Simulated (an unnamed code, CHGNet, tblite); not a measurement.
# Ladder of methods for the equilibrium lattice constant a of zinc-blende CuI

Reference value: 6.053 ± 0.003 Å (measured, temperature not stated, not corrected to a static lattice, our sources range from 6.044 to 6.054; as tabulated in arXiv:2305.18931).

| level (code) | value (Å) | difference (%) |
|---|---|---|
| IPEA1-xTB (tblite) | 6.262 | +3.45 |
| CHGNet 0.3.0 | 6.055 | +0.03 |
| LDA (unnamed code) | 5.862 | -3.16 |
| PBE (unnamed code) | 6.079 | +0.43 |
| PBE-D3(BJ) (unnamed code) | 5.971 | -1.35 |
| PBE-D4 (unnamed code) | 5.971 | -1.35 |
| rVV10 (unnamed code) | 6.089 | +0.59 |
| r²SCAN (unnamed code) | 6.023 | -0.50 |
| HSE06 (unnamed code) | 6.094 | +0.68 |

Leaving aside IPEA1-xTB (doubt noted below): The reference's temperature isn't stated, so close values are not ranked against it. Off by more than 1.25 %, or 1.75 % on the side where a correction would as a rule narrow the miss (bounds picked here): LDA (-3.16 %).

The reference isn't brought to a static lattice, while the calculations are for one, so the differences are not the levels' errors alone. A static lattice is as a rule a little smaller than the measured one.  IPEA1-xTB: this parameter set was refitted to ionisation energies, not structures. IPEA1-xTB: the run uses a supercell at the zone centre in place of a k mesh. Cutoffs and k meshes differ between the levels. The unnamed code's density-functional and Hartree–Fock values are scalar-relativistic unless marked +SOC, with PAW data made under PBE.

Machine-learned potentials (CHGNet 0.3.0) are trained on DFT data: a solid inside that data is no test of them.

Differences are worked out from the printed values.

The unnamed code is a first-principles code.
